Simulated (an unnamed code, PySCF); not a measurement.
# Cubic BN: properties by level of theory

Reference values: lattice constant a 3.593 Å (measured, corrected for zero-point motion; as tabulated in Goldzak et al. (2022), arXiv:2208.04865); bulk modulus 410 GPa (measured, 0 K value with the zero-point phonon effect removed, our sources range from 388 to 410; as tabulated in Mejia-Rodriguez and Trickey (2018), arXiv:1807.09216).

```csv
level (code),lattice constant a (Å),bulk modulus (GPa)
PBE0-D3(BJ) (unnamed code),3.580,413
Hartree–Fock (unnamed code),3.599,431
MP2 (PySCF),3.595,399
```

Differences from the reference values (errors of the level alone only where the reference is corrected to a static lattice):

| level | lattice constant a (%) | bulk modulus (%) |
|---|---|---|
| PBE0-D3(BJ) | -0.36 | +0.7 |
| Hartree–Fock | +0.17 | +5.1 |
| MP2 | +0.06 | -2.7 |

The MP2 values carry a numerical uncertainty (k-mesh, basis) of at least 0.02 Å and 3 %, as large as their differences from the reference.

Nearest: lattice constant a, Hartree–Fock is nearer than PBE0-D3(BJ), and MP2 can't be ranked within its uncertainty; bulk modulus, PBE0-D3(BJ) is nearer than Hartree–Fock wherever the reference lies between 388 and 410 GPa, and MP2 can't be ranked within its uncertainty.

The unnamed code's density-functional and Hartree–Fock values are scalar-relativistic unless marked +SOC, with PAW data made under PBE.

Differences are worked out from the printed values.

The computed numbers hold no vibrational or temperature effects.

The unnamed code is a first-principles code.
